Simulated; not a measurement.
# SiH₄+ (doublet): correlated methods under varied settings at scale of all distances = 1.296, part 2 of 2

Gaussian basis; the settings change from run to run.

### Step 10. MRCISD+Q(5,6)/STO-3G

Contents of in.yaml:

```yaml
crystal:
  periodic: [false, false, false]
  atoms:
    - {symbol: Si, position_ang: [0.000000, 0.000000, 0.000000]}
    - {symbol: H, position_ang: [-0.014471, 1.413753, 1.404578]}
    - {symbol: H, position_ang: [-0.021829, -1.404643, 1.413594]}
    - {symbol: H, position_ang: [0.021829, 1.404643, -1.413594]}
    - {symbol: H, position_ang: [0.014471, -1.413753, -1.404578]}
basis:
  gaussian: {orbitals: STO-3G}
total_charge: 1
magnetization: {spin_polarized: false, initial_magnetization: 1}
correlation: {method: fic_mrcisd_q, electrons: outside_noble_gas, active_space: {window: {electrons: 5, orbitals: 6}, states: [{multiplicity: 2, weights: [1, 1, 1, 0.5]}, {multiplicity: 4, weights: [1]}], root: 2}}
scf: {lower_state_search: off}
```

The run is started by

```
dft run in.yaml --threads 1 --pin off --events-out ev --progress --plain --max-ram 2393MiB
```

The log of the run:

```text
Functional definition: HF
  name "HF"
  cite "Fock, Z. Phys. 61, 126 (1930) doi:10.1007/BF01340294"
  parent pbe
  exchange = exact_x
  correlation = 0
these checks for a lower state are left out or cut short: stability, starts, cluster_reference, orbital_swaps, neighbouring_geometries, increment
198 factors; integrals over basis functions are off by at most 2.5e-8 eV
mean field evaluation 1: about -7815.4486 eV, gradient 1.1e1 eV
mean field evaluation 2: about -7815.4383 eV, gradient 1.1e1 eV
mean field evaluation 4: about -7816.1694 eV, gradient 7.3e-1 eV
mean field evaluation 8: about -7816.1733 eV, gradient 2.0e-5 eV
mean field -7816.17329627 eV, -287.2390706454 hartree, gradient 3.9e-7 eV, S^2 0.750000; 0 other end points of the search recorded, 0 dependent functions left out
reference -7816.17329627 eV, -287.2390706454 hartree; 9, 8 occupied and 4, 5 virtual orbitals, 198 factors
state -7818.85325289 eV, -287.3375572347 hartree
state -7817.46742281 eV, -287.2866289186 hartree
state -7816.89672124 eV, -287.2656560226 hartree
state -7816.58228394 eV, -287.2541006652 hartree
contracted CI cycle   1: correlation 0.00000000 eV, 0.0000000000 hartree, residual 5.38e0 eV
contracted CI cycle   2: correlation -1.44882527 eV, -0.0532433468 hartree, residual 1.85e0 eV
contracted CI cycle   3: correlation -1.58685056 eV, -0.0583156824 hartree, residual 5.53e-1 eV
contracted CI cycle   4: correlation -1.59792057 eV, -0.0587224977 hartree, residual 1.76e-1 eV
contracted CI cycle   5: correlation -1.59896788 eV, -0.0587609859 hartree, residual 5.21e-2 eV
contracted CI cycle   6: correlation -1.59906037 eV, -0.0587643847 hartree, residual 1.79e-2 eV
contracted CI cycle   7: correlation -1.59907146 eV, -0.0587647922 hartree, residual 5.03e-3 eV
contracted CI cycle   8: correlation -1.59907236 eV, -0.0587648252 hartree, residual 1.30e-3 eV
contracted CI cycle   9: correlation -1.59907241 eV, -0.0587648273 hartree, residual 3.64e-4 eV
state -7818.85325289 eV, -287.3375572347 hartree; corrected -7820.62943492 eV, -287.4028307204 hartree
contracted CI cycle   1: correlation 0.00000000 eV, 0.0000000000 hartree, residual 4.80e0 eV
contracted CI cycle   2: correlation -1.05928088 eV, -0.0389278545 hartree, residual 1.71e0 eV
contracted CI cycle   3: correlation -1.16960697 eV, -0.0429822634 hartree, residual 4.63e-1 eV
contracted CI cycle   4: correlation -1.17706398 eV, -0.0432563033 hartree, residual 1.54e-1 eV
contracted CI cycle   5: correlation -1.17809274 eV, -0.0432941097 hartree, residual 5.17e-2 eV
contracted CI cycle   6: correlation -1.17821396 eV, -0.0432985646 hartree, residual 1.67e-2 eV
contracted CI cycle   7: correlation -1.17822598 eV, -0.0432990060 hartree, residual 5.72e-3 eV
contracted CI cycle   8: correlation -1.17822738 eV, -0.0432990577 hartree, residual 2.10e-3 eV
contracted CI cycle   9: correlation -1.17822753 eV, -0.0432990632 hartree, residual 4.91e-4 eV
state -7817.46742281 eV, -287.2866289186 hartree; corrected -7818.73085234 eV, -287.3330590973 hartree
contracted CI cycle   1: correlation 0.00000000 eV, 0.0000000000 hartree, residual 5.11e0 eV
contracted CI cycle   2: correlation -1.48636618 eV, -0.0546229497 hartree, residual 2.04e0 eV
contracted CI cycle   3: correlation -1.66876475 eV, -0.0613259735 hartree, residual 6.89e-1 eV
contracted CI cycle   4: correlation -1.68960378 eV, -0.0620917936 hartree, residual 2.86e-1 eV
contracted CI cycle   5: correlation -1.69317673 eV, -0.0622230971 hartree, residual 8.95e-2 eV
contracted CI cycle   6: correlation -1.69347470 eV, -0.0622340474 hartree, residual 2.10e-2 eV
contracted CI cycle   7: correlation -1.69349075 eV, -0.0622346373 hartree, residual 5.53e-3 eV
contracted CI cycle   8: correlation -1.69349194 eV, -0.0622346809 hartree, residual 1.85e-3 eV
contracted CI cycle   9: correlation -1.69349207 eV, -0.0622346857 hartree, residual 4.42e-4 eV
state -7816.89672124 eV, -287.2656560226 hartree; corrected -7818.86669912 eV, -287.3380513744 hartree
contracted CI cycle   1: correlation 0.00000000 eV, 0.0000000000 hartree, residual 5.43e0 eV
contracted CI cycle   2: correlation -1.46431237 eV, -0.0538124870 hartree, residual 1.88e0 eV
contracted CI cycle   3: correlation -1.60175641 eV, -0.0588634623 hartree, residual 4.94e-1 eV
contracted CI cycle   4: correlation -1.61116604 eV, -0.0592092599 hartree, residual 1.54e-1 eV
contracted CI cycle   5: correlation -1.61205989 eV, -0.0592421083 hartree, residual 4.94e-2 eV
contracted CI cycle   6: correlation -1.61216526 eV, -0.0592459804 hartree, residual 1.70e-2 eV
contracted CI cycle   7: correlation -1.61217589 eV, -0.0592463711 hartree, residual 4.49e-3 eV
contracted CI cycle   8: correlation -1.61217669 eV, -0.0592464007 hartree, residual 1.12e-3 eV
contracted CI cycle   9: correlation -1.61217674 eV, -0.0592464025 hartree, residual 3.64e-4 eV
state -7816.58228394 eV, -287.2541006652 hartree; corrected -7818.36924362 eV, -287.3197702222 hartree
state -7816.87555640 eV, -287.2648782293 hartree
contracted CI cycle   1: correlation 0.00000000 eV, 0.0000000000 hartree, residual 4.42e0 eV
contracted CI cycle   2: correlation -0.88381549 eV, -0.0324796201 hartree, residual 1.54e0 eV
contracted CI cycle   3: correlation -0.97971016 eV, -0.0360036842 hartree, residual 3.60e-1 eV
contracted CI cycle   4: correlation -0.98449978 eV, -0.0361796995 hartree, residual 8.80e-2 eV
contracted CI cycle   5: correlation -0.98479934 eV, -0.0361907082 hartree, residual 2.28e-2 eV
contracted CI cycle   6: correlation -0.98481985 eV, -0.0361914618 hartree, residual 4.99e-3 eV
contracted CI cycle   7: correlation -0.98482074 eV, -0.0361914945 hartree, residual 1.01e-3 eV
state -7816.87555640 eV, -287.2648782293 hartree; corrected -7817.91423451 eV, -287.3030489455 hartree
Total energy: -7818.86669912 eV, -287.3380513744 hartree
Checks for a lower state left out: stability, starts, cluster_reference, orbital_swaps, neighbouring_geometries, increment
```

It took 0.78 s on 1 thread of AMD EPYC 9R45, shared host.

From the report: 76 determinants; active occupations (of the averaged states) 1.76, 1.32, 0.92, 0.60, 0.28, 0.11.

### Step 11. The runs in one table

Where basis and cores are those of an earlier FCI/6-31G run (-7911.0975 eV), and the state is the same kind, the miss against it is given. † marks a result that the program doubts.

```csv
level,correlated,functions,energy (eV),from FCI (meV),time
HF/STO-3G †,,13,-7816.1741,,0.09 s
HF/def2-SVP,,38,-7906.8521,,0.18 s
"MRCISD+Q(1,3)/cc-pVDZ †",outside noble gas,38,-7913.5396,,0.39 s
CCSD on ROHF/6-31++G** †,outside noble gas,47,-7912.3077,,1.4 s
BCCD on UHF/6-31++G**,valence,47,-7912.3211,,1.4 s
"MRCISD+Q(3,3)/6-31G (lowest root of an average) †",all,21,-7911.1382,,1.3 s
HF/6-31G,,21,-7908.1738,2923.7,0.24 s
"MRCISD+Q(3,6)/6-31G (beside a point charge) †",all,21,-7909.4486,,1.3 s
"MRCISD+Q(5,6)/STO-3G (excited root 2 of an average)",outside noble gas,13,-7818.8667,,0.78 s
```

### Step 12. Results

What follows sums up all 2 parts.

| quantity | value |
| --- | --- |
| runs | 9 |
| quickest | HF/STO-3G †, 0.09 s |
| slowest | CCSD on ROHF/6-31++G** †, 1.4 s |

In words: Total energies in different bases, with other cores or another treatment of relativity can't be set against each other. CCSD on ROHF/6-31++G** † took 16 times as long as HF/STO-3G †; the jobs differ in more than the method. Hartree-Fock, CASSCF and CASCI lack dynamic correlation by design.
